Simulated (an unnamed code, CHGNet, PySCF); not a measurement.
**Ladder of methods for the equilibrium lattice constant a of zinc-blende AlP**

Reference value: 5.451 Å (measured, static lattice: zero-point anharmonic expansion removed; as tabulated in Mejia-Rodriguez and Trickey (2018), arXiv:1807.09216).

Task: What do CHGNet 0.3.0, LDA, PBE, PBEsol-D3(BJ), CCSD(T) give, and how far is each from the reference?

Result: 
```tsv
level (code)	value (Å)	error (%)
CHGNet 0.3.0	5.512	+1.12
LDA (unnamed code)	5.434	-0.31
PBE (unnamed code)	5.508	+1.05
PBEsol-D3(BJ) (unnamed code)	5.427	-0.44
CCSD(T) (PySCF)	5.465 ± 0.02	+0.26
```

Once the reference is moved by up to 0.10 % (a margin picked here for doubts on the reference and the settings) and values within 0.10 % count as equal, the nearest can be CCSD(T) (+0.26 %) or LDA (-0.31 %). By the same margin the farthest can be CHGNet 0.3.0 (+1.12 %) or PBE (+1.05 %). Within 2 %: CHGNet 0.3.0, LDA, PBE, PBEsol-D3(BJ), CCSD(T).

A ± on a computed value is a rough bar: the spread of its extrapolation, a floor set from checks against published values, or a statistical error. The unnamed code's density-functional and Hartree–Fock values are scalar-relativistic unless marked +SOC, with PAW data made under PBE.

Machine-learned potentials (CHGNet 0.3.0) are trained on DFT data: a solid inside that data is no test of them.

Differences are worked out from the printed values.

The unnamed code is a quantum-chemistry and plane-wave program.
